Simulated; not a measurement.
**AlBH (quartet): one geometry, many settings at scale of all distances = 1.474**

Aim: run AlBH (quartet) at one geometry under a spread of methods and options, and see what each costs and gives.

Computed with an electronic-structure code, Gaussian basis. Level: the settings change from run to run.

20 further runs of the same task are left out: 13 that didn't finish, 7 set aside as unsound or not needed. Runs told in other sessions of the task aren't counted.

### Step 1. What is computed

The geometry derives from a PBE0/def2-TZVP stationary point (not a proven minimum). All distances are scaled together.

3 atoms, charge 0, spin multiplicity 4.

Atoms are counted from 1 here; the program's logs count them from 0.

No contacts short enough for the rule that draws bonds.

### Step 2. CCSDT(Q) on ROHF/STO-3G

The input, in.yaml:

```yaml
crystal:
  periodic: [false, false, false]
  atoms:
    - {symbol: B, position_ang: [0.000000, 0.000000, 2.678258]}
    - {symbol: Al, position_ang: [0.000000, 0.000000, -0.176880]}
    - {symbol: H, position_ang: [0.000000, 0.000000, -2.501378]}
basis:
  gaussian: {orbitals: STO-3G}
magnetization: {spin_polarized: false, initial_magnetization: 3}
correlation: {method: ccsdt_q, electrons: valence}
scf: {omitted_lower_state_checks: [cluster_reference]}
output: {forces: true}
```

Run with:

```console
> dft run in.yaml --threads 1 --pin off --events-out ev --progress --plain --max-ram 2393MiB
```

The log of the run, cut to the lines that bear on the results:

```text
Functional definition: HF
  name "HF"
  cite "Fock, Z. Phys. 61, 126 (1930) doi:10.1007/BF01340294"
  parent pbe
[...]
227 factors; integrals over basis functions are off by at most 4.3e-8 eV
[...]
mean field -7170.38209672 eV, -263.5066817951 hartree, gradient 1.1e-6 eV, S^2 3.750000; 13 other end points of the search recorded, 0 dependent functions left out
6 core orbitals not correlated: weight in the atoms' cores, before any rotation towards them, 1.000 or more for the frozen orbitals, at most 0.000 for the correlated occupied ones
reference -7170.38209672 eV, -263.5066817951 hartree; 5, 2 occupied and 4, 7 virtual orbitals, 227 factors
second order -1.09925405 eV of doubles, -0.00653528 eV of singles
cycle   1  -1.53591701 eV  change   -4.3e-1 eV  update   1.0e-1
[...]
cycle  27  -2.11822548 eV  change   -3.8e-7 eV  update   3.6e-7
perturbative correction -0.00729115 eV, -0.0002679450 hartree
[...]
Total energy: -7172.50761336 eV, -263.5847930905 hartree
Atom 0 at     0.000000     0.000000     2.678258 Å, force    -0.000000    -0.000000    -3.052398 eV/Å
Atom 1 at     0.000000     0.000000    -0.176880 Å, force    -0.000000    -0.000000     3.195560 eV/Å
Atom 2 at     0.000000     0.000000    -2.501378 Å, force    -0.000000     0.000000    -0.143162 eV/Å
Dipole moment:     0.000000    -0.000000    -0.523236 e Å
Checks for a lower state left out: cluster_reference
```

It took 2.3 s on 1 thread of INTEL XEON PLATINUM 8581C at 2.30GHz, shared host.

From the report: correlation -2.1255 eV; T1 0.066; largest double amplitude 0.23.

### Step 3. MRCISD+Q(relaxed)(5,8)/6-31G

The input, in.yaml:

```yaml
crystal:
  periodic: [false, false, false]
  atoms:
    - {symbol: B, position_ang: [0.000000, 0.000000, 2.678258]}
    - {symbol: Al, position_ang: [0.000000, 0.000000, -0.176880]}
    - {symbol: H, position_ang: [0.000000, 0.000000, -2.501378]}
basis:
  gaussian: {orbitals: 6-31G}
magnetization: {spin_polarized: false, initial_magnetization: 3}
correlation: {method: fic_mrcisd_q_relaxed, electrons: outside_noble_gas, active_space: {window: {electrons: 5, orbitals: 8}}}
```

Same command.

The log of the run, cut to the lines that bear on the results:

```text
Functional definition: HF
  name "HF"
  cite "Fock, Z. Phys. 61, 126 (1930) doi:10.1007/BF01340294"
  parent pbe
[...]
296 factors; integrals over basis functions are off by at most 1.2e-4 eV
[...]
mean field -7261.99347675 eV, -266.8733379145 hartree, gradient 1.1e-6 eV, S^2 3.750000; 22 other end points of the search recorded, 0 dependent functions left out
reference -7261.99347675 eV, -266.8733379145 hartree; 11, 8 occupied and 13, 16 virtual orbitals, 296 factors
state -7263.35595821 eV, -266.9234081847 hartree
contracted CI cycle   1: correlation 0.00000000 eV, 0.0000000000 hartree, residual 4.90e0 eV
contracted CI cycle   2: correlation -1.00965500 eV, -0.0371041369 hartree, residual 1.71e0 eV
contracted CI cycle   3: correlation -1.10920047 eV, -0.0407623655 hartree, residual 6.76e-1 eV
contracted CI cycle   4: correlation -1.12481988 eV, -0.0413363680 hartree, residual 3.44e-1 eV
[...]
contracted CI cycle  12: correlation -1.54533712 eV, -0.0567900918 hartree, residual 8.21e-3 eV
contracted CI cycle  13: correlation -1.54533977 eV, -0.0567901892 hartree, residual 4.48e-3 eV
contracted CI cycle  14: correlation -1.54534048 eV, -0.0567902152 hartree, residual 2.59e-3 eV
contracted CI cycle  15: correlation -1.54534072 eV, -0.0567902241 hartree, residual 1.53e-3 eV
contracted CI cycle  16: correlation -1.54534082 eV, -0.0567902278 hartree, residual 9.17e-4 eV
state -7263.19442454 eV, -266.9174719320 hartree; corrected -7264.89944598 eV, -266.9801303139 hartree
state -7263.19442454 eV, -266.9174719320 hartree; corrected -7264.89944598 eV, -266.9801303139 hartree
the orbitals are reached from a further start. From the first start the search ends at -7263.35546137 eV, -266.9233899263 hartree
WARN: the results are in doubt because another end's mean lies 0.162 eV lower, and its corrected mean 0.333 eV higher
Total energy: -7264.89944598 eV, -266.9801303139 hartree
In doubt: another end's mean lies 0.162 eV lower, and its corrected mean 0.333 eV higher
```

Run time: 4.8 s. Hardware: 1 thread of INTEL XEON PLATINUM 8581C at 2.30GHz, shared host.

From the report: 160 determinants; active occupations 1.88, 0.99, 0.87, 0.87, 0.14, 0.14, 0.09, 0.01. The program marks this result as in doubt; its last lines say why.

### Step 4. MRCISD+Q(5,6)/6-31G

in.yaml: that of step 3 with these lines changed.

```diff
@@ -9,2 +9,2 @@
 magnetization: {spin_polarized: false, initial_magnetization: 3}
-correlation: {method: fic_mrcisd_q_relaxed, electrons: outside_noble_gas, active_space: {window: {electrons: 5, orbitals: 8}}}
+correlation: {method: fic_mrcisd_q, electrons: outside_noble_gas, active_space: {window: {electrons: 5, orbitals: 6}}}
```

The command is unchanged.

The log of the run, cut to the lines that bear on the results:

```text
Functional definition: HF
  name "HF"
  cite "Fock, Z. Phys. 61, 126 (1930) doi:10.1007/BF01340294"
  parent pbe
[...]
296 factors; integrals over basis functions are off by at most 1.2e-4 eV
[...]
mean field -7261.99347675 eV, -266.8733379145 hartree, gradient 1.1e-6 eV, S^2 3.750000; 22 other end points of the search recorded, 0 dependent functions left out
reference -7261.99347675 eV, -266.8733379145 hartree; 11, 8 occupied and 13, 16 virtual orbitals, 296 factors
state -7262.87248383 eV, -266.9056408290 hartree
contracted CI cycle   1: correlation 0.00000000 eV, 0.0000000000 hartree, residual 5.53e0 eV
contracted CI cycle   2: correlation -1.22961300 eV, -0.0451874444 hartree, residual 1.78e0 eV
contracted CI cycle   3: correlation -1.34689991 eV, -0.0494976588 hartree, residual 5.99e-1 eV
contracted CI cycle   4: correlation -1.36225578 eV, -0.0500619766 hartree, residual 2.61e-1 eV
[...]
contracted CI cycle  10: correlation -1.62561768 eV, -0.0597403478 hartree, residual 1.13e-2 eV
contracted CI cycle  11: correlation -1.62562299 eV, -0.0597405431 hartree, residual 6.05e-3 eV
contracted CI cycle  12: correlation -1.62562466 eV, -0.0597406045 hartree, residual 3.23e-3 eV
contracted CI cycle  13: correlation -1.62562511 eV, -0.0597406209 hartree, residual 1.56e-3 eV
contracted CI cycle  14: correlation -1.62562521 eV, -0.0597406244 hartree, residual 7.94e-4 eV
state -7262.79558555 eV, -266.9028148693 hartree; corrected -7264.65207701 eV, -266.9710396719 hartree
state -7262.79558555 eV, -266.9028148693 hartree; corrected -7264.65207701 eV, -266.9710396719 hartree
the orbitals are reached from a further start. From the first start the search ends at -7262.87170142 eV, -266.9056120761 hartree
WARN: the results are in doubt because another end's mean lies 0.077 eV lower, and its corrected mean 0.293 eV higher
Total energy: -7264.65207701 eV, -266.9710396719 hartree
In doubt: another end's mean lies 0.077 eV lower, and its corrected mean 0.293 eV higher
```

Wall time 2.2 s (1 thread of INTEL XEON PLATINUM 8581C at 2.30GHz, shared host).

From the report: 28 determinants; active occupations 1.90, 1.00, 1.00, 1.00, 0.08, 0.03. The program marks this result as in doubt; its last lines say why.

### Step 5. CCSDT(Q) on ROHF/6-31G

in.yaml: that of step 4 with these lines changed.

```diff
@@ -9,2 +9,3 @@
 magnetization: {spin_polarized: false, initial_magnetization: 3}
-correlation: {method: fic_mrcisd_q, electrons: outside_noble_gas, active_space: {window: {electrons: 5, orbitals: 6}}}
+correlation: {method: ccsdt_q, electrons: outside_noble_gas, diis_vectors: 12}
+output: {forces: true}
```

Same command.

The log of the run, cut to the lines that bear on the results:

```text
Functional definition: HF
  name "HF"
  cite "Fock, Z. Phys. 61, 126 (1930) doi:10.1007/BF01340294"
  parent pbe
[...]
498 factors; integrals over basis functions are off by at most 1.6e-7 eV
[...]
mean field -7261.99356018 eV, -266.8733409805 hartree, gradient 1.1e-6 eV, S^2 3.750000; 22 other end points of the search recorded, 0 dependent functions left out
[...]
determinant -7261.99356018 eV, -266.8733409805 hartree, with singles and doubles -7264.41192204 eV, -266.9622141397 hartree
determinant -7261.94107628 eV, -266.8714122327 hartree, with singles and doubles -7264.52471711 eV, -266.9663592821 hartree
determinant -7261.56910711 eV, -266.8577426179 hartree, with singles and doubles -7263.88429515 eV, -266.9428242090 hartree
determinant -7261.33763146 eV, -266.8492360446 hartree, with singles and doubles -7264.50767406 eV, -266.9657329617 hartree
[...]
6 core orbitals not correlated: weight in the atoms' cores, before any rotation towards them, 1.000 or more for the frozen orbitals, at most 0.000 for the correlated occupied ones
reference -7261.33763146 eV, -266.8492360446 hartree; 5, 2 occupied and 13, 16 virtual orbitals, 498 factors
second order -1.92610149 eV of doubles, -0.07280090 eV of singles
cycle   1  -2.48614601 eV  change   -6.4e-1 eV  update   1.3e-1
[...]
cycle  29  -3.44723297 eV  change    3.2e-7 eV  update   1.4e-7
perturbative correction -0.02920534 eV, -0.0010732766 hartree
WARN: these amplitudes may be one of several solutions (largest doubles amplitude 0.32, level shift 1.04 eV)
[...]
Total energy: -7264.81406977 eV, -266.9769927962 hartree
Atom 0 at     0.000000     0.000000     2.678258 Å, force     0.000000    -0.000000    -1.486940 eV/Å
Atom 1 at     0.000000     0.000000    -0.176880 Å, force     0.000000     0.000000     0.434846 eV/Å
Atom 2 at     0.000000     0.000000    -2.501378 Å, force    -0.000000    -0.000000     1.052094 eV/Å
Dipole moment:    -0.000000    -0.000000    -0.068943 e Å
```

Wall time 8 s (1 thread of INTEL XEON PLATINUM 8581C at 2.30GHz, shared host).

From the report: correlation -3.4764 eV; T1 0.098; largest double amplitude 0.32. The report flags that the cluster equations may have other roots.

### Step 6. NEVPT4(SD)(3,6)/6-31G

The input, in.yaml:

```yaml
crystal:
  periodic: [false, false, false]
  atoms:
    - {symbol: B, position_ang: [0.000000, 0.000000, 2.678258]}
    - {symbol: Al, position_ang: [0.000000, 0.000000, -0.176880]}
    - {symbol: H, position_ang: [0.000000, 0.000000, -2.501378]}
basis:
  gaussian: {orbitals: 6-31G, fitting: {mean_field: def2-universal-jkfit}}
magnetization: {spin_polarized: false, initial_magnetization: 3}
correlation: {method: fic_nevpt4_sd, electrons: valence, active_space: {window: {electrons: 3, orbitals: 6}}}
```

Launched as before.

The log of the run, cut to the lines that bear on the results:

```text
Functional definition: HF
  name "HF"
  cite "Fock, Z. Phys. 61, 126 (1930) doi:10.1007/BF01340294"
  parent pbe
[...]
221 factors; integrals over basis functions are off by at most 1.3e-1 eV
[...]
mean field -7261.99288195 eV, -266.8733160562 hartree, gradient 1.3e-6 eV, S^2 3.750000; 21 other end points of the search recorded, 0 dependent functions left out
reference -7261.99288195 eV, -266.8733160562 hartree; 11, 8 occupied and 13, 16 virtual orbitals, 221 factors
state -7262.22906215 eV, -266.8819955183 hartree
state -7262.22906215 eV, -266.8819955183 hartree; corrected -7264.31988522 eV, -266.9588318489 hartree
state -7262.19410128 eV, -266.8807107301 hartree
state -7262.19410128 eV, -266.8807107301 hartree; corrected -7264.23703176 eV, -266.9557870403 hartree
state -7262.22906215 eV, -266.8819955183 hartree; corrected -7264.31988522 eV, -266.9588318489 hartree
state -7261.60990745 eV, -266.8592420029 hartree
state -7261.60990745 eV, -266.8592420029 hartree; corrected -7263.33459444 eV, -266.9226230806 hartree
state -7262.22906215 eV, -266.8819955183 hartree; corrected -7264.31988522 eV, -266.9588318489 hartree
the orbitals are reached from a further start. From the first start the search ends at -7262.19410128 eV, -266.8807107301 hartree
Total energy: -7264.31988522 eV, -266.9588318489 hartree
```

It took 2.1 s on 1 thread of INTEL XEON PLATINUM 8581C at 2.30GHz, shared host.

From the report: 8 determinants; active occupations 1.00, 0.83, 0.83, 0.17, 0.17, 0.00.

(Part 1 of 2 ends here.)

Hardware used for the timed runs behind this: one thread of Intel Xeon Platinum 8581C. The machines were shared with other jobs. The program was a development build.
